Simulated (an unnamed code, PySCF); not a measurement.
**Rock-salt MgS: properties by level of theory**

Reference values: lattice constant a 5.188 Å (measured, corrected for zero-point motion; as tabulated in Goldzak et al. (2022), arXiv:2208.04865); bulk modulus 81 GPa (measured, corrected for zero-point motion; as tabulated in Goldzak et al. (2022), arXiv:2208.04865).

| level (code) | lattice parameter a (Å) | bulk modulus (GPa) |
|---|---|---|
| PBE (unnamed code) | 5.230 | 74.0 |
| r²SCANh (unnamed code) | 5.196 | 81.0 |
| Hartree–Fock (unnamed code) | 5.285 | 77.0 |
| MP2 (PySCF) | 5.179 | ___ |
| CCSD(T) (PySCF) | 5.198 | 82.3 |

Q: Some entries are withheld; supply them.

A: 
- MP2 (PySCF), bulk modulus (GPa): 85.5

Differences from the reference values (the PySCF values are themselves uncertain by at least 0.02 Å and 3 % in bulk modulus, from k mesh, basis and local thresholds, so smaller differences there say nothing about the level):

```csv
level,lattice constant a (%),bulk modulus (%)
PBE,+0.81,-8.6
r²SCANh,+0.15,0.0
Hartree–Fock,+1.87,-4.9
MP2,-0.17,+5.6
CCSD(T),+0.19,+1.6
```

Nearest: lattice constant a, not ranked (one source); bulk modulus, not ranked (one source).

The unnamed code's density-functional and Hartree–Fock values are scalar-relativistic unless marked +SOC, with PAW data made under PBE.

Differences are worked out from the printed values.

Static lattice: no zero-point or thermal effects.

The unnamed code is a quantum-chemistry and plane-wave program.
